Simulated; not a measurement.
# Computed properties of Ag

Ag:
```yaml
crystal:
  lattice:
    - [0.00000, 2.02672, 2.02672]
    - [2.02672, 0.00000, 2.02672]
    - [2.02672, 2.02672, 0.00000]
  atoms:
    - { symbol: Ag, position: [0.00000, 0.00000, 0.00000] }
```

Space group Fm-3m (No. 225), fcc (Cu type); conventional cell a = b = c = 4.053 Å, α = β = γ = 90.00°.

Method: plane-wave PAW PBEsol. Geometry: relaxed at this level of theory. Other levels are named where they apply.

Cell and energy:

| Quantity | Value |
|---|---|
| Volume per atom | 16.65 Å³ |
| Density | 10.76 g/cm³ |

Electronic structure:

| Quantity | Result |
|---|---|
| Electronic character | metallic (no gap) |
| Density of states at the Fermi level | 0.26 states/eV per atom (mean over ±0.08 eV) |
| Gap with spin–orbit coupling | none (metallic) |

Mechanics:

| Quantity | Value |
|---|---|
| Bulk modulus (Birch–Murnaghan fit) | 118 GPa |
| Pressure derivative B′ | 5.7 |
| Elastic constants (relaxed ions, GPa) | C11 = 144, C12 = 107, C44 = 51.4 |
| Mechanical stability | stable (all eigenvalues of C positive) |
| Hill bulk and shear moduli | 119 and 33.9 GPa |
| Young's modulus | 92.9 GPa |
| Poisson's ratio | 0.37 |
| Debye temperature from the elastic constants | 233 K |

Phonons:

| Quantity | Result |
|---|---|
| Dynamical stability on the path | stable (no imaginary branch) |
| Zero-point energy | 21.5 meV/atom |
| Vibrational entropy at 300 K | 41.4 J/(K·mol of atoms) |

Measured values beside these (the calculation is for a static lattice, so differences also hold thermal and zero-point effects unless the basis says static lattice):

```tsv
quantity	measured	PBEsol	basis and source
a (Å)	4.062	4.053	static lattice; 0 K; static lattice: zero-point anharmonic expansion removed; as given in Daniel Mejia-Rodriguez, S. B. Trickey, Physical review. B. (2018), arXiv:1807.09216
B₀ (GPa)	110	118	static lattice; 0 K; corrected for temperature and zero-point phonon effects; as given in H. Levämäki, M. P. J. Punkkinen, K. Kokko et al., Physical Review B (2014), arXiv:1402.3671
C11 (GPa)	131	144	0 K or low temperature; 0 K; low-temperature values given for 0 K; zero-point effects included; as given in Changle Li, Song Lu, Levente Vitos, Scripta Materialia (2021), arXiv:2102.01972
C12 (GPa)	97.3	107	0 K or low temperature; 0 K; low-temperature values given for 0 K; zero-point effects included; as given in Changle Li, Song Lu, Levente Vitos, Scripta Materialia (2021), arXiv:2102.01972
C44 (GPa)	51.1	51.4	0 K or low temperature; 0 K; low-temperature values given for 0 K; zero-point effects included; as given in Changle Li, Song Lu, Levente Vitos, Scripta Materialia (2021), arXiv:2102.01972
```

The PBEsol relaxation kept the symmetry of its start. No spin polarisation was allowed. As this level gives no gap, shear constants depend on the k-mesh and smearing (Fermi–Dirac, 0.1 eV here). As this level gives no gap, phonon frequencies hold no LO–TO term and depend on the k-mesh and smearing (Fermi–Dirac, 0.1 eV here). Scalar-relativistic: spin–orbit coupling is off unless named, which matters more the heavier the elements.

Potentials: the earlier of the program's two PAW sets. The files were generated under PBE; for other functionals the program regenerates the frozen cores, and for LDA and PBEsol the local potential too.
